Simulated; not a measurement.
Zr$_{3}$Ag (Pm-3m)

All numbers below come from an electronic-structure code, DFT PBEsol, scalar-relativistic, plane waves, PAW.

Settings: cutoff 420 eV, Γ-centred mesh 10×10×10 on the computed 4-atom cell, Gaussian smearing of 0.10 eV; no spin polarisation.

Whether it is the stable form of this composition wasn't checked.

```cif
data_structure
_symmetry_space_group_name_H-M 'P 1'
_symmetry_Int_Tables_number 1
_cell_length_a 4.3422
_cell_length_b 4.3422
_cell_length_c 4.3431
_cell_angle_alpha 90.000
_cell_angle_beta 90.000
_cell_angle_gamma 90.000
_cell_volume 81.89
loop_
_atom_site_label
_atom_site_type_symbol
_atom_site_fract_x
_atom_site_fract_y
_atom_site_fract_z
_atom_site_occupancy
Zr1 Zr 0.50000 0.50000 0.00000 1
Zr2 Zr 0.00000 0.50000 0.50000 1
Zr3 Zr 0.50000 0.00000 0.50000 1
Ag1 Ag 0.00000 0.00000 0.00000 1
```

```
Space group                                                       : Pm-3m (No. 221)
Volume per atom                                                   : 20.47 Å³
Formation energy from the elements' standard states (uncorrected) : -0.008 eV/atom
Kohn–Sham band gap                                                : none (metal)
Density of states at the Fermi level                              : 6.47 states/eV per cell
Löwdin character within 0.5 eV of the Fermi level                 : Zr 4d 83 %, unprojected 7 %
Bulk modulus                                                      : 109 GPa
Its pressure derivative                                           : 4.0
Bader charges (e)                                                 : Zr (3 in the cell) 0.49, Ag (1 in the cell) -1.48
```

Run times: 11 of the runs behind this took 1.2 s to 1.8 min of wall time each (median 34 s), on 1 to 4 threads of Arm Neoverse V1 (where recorded). Among them: PBEsol fixed-volume relaxation (7 runs), 33 to 42 s each on one thread; PBEsol single point, 67 s on one thread; PBEsol cell relaxation, 1.8 min on one thread. Each time covers all that its run computed. Some hosts were shared, and the program was a development build.
